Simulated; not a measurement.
Question: Rb (bcc (W type), Im-3m) is relaxed with plane-wave PAW r²SCAN+D4. What lattice parameters of the conventional cell result?

Answer: a = 5.723 Å.

Measured, for comparison: a (Å) 5.576 [static lattice; 0 K; as given in Gábor I. Csonka, John P. Perdew, Adrienn Ruzsinszky et al., Physical Review B (2009), arXiv:0903.4037] against 5.723. The calculation is for a static lattice.

The cell was relaxed with r²SCAN+D4 under the symmetry of its start. The pairwise dispersion correction was not fitted to metals.

Potentials: the later of the program's two PAW sets.
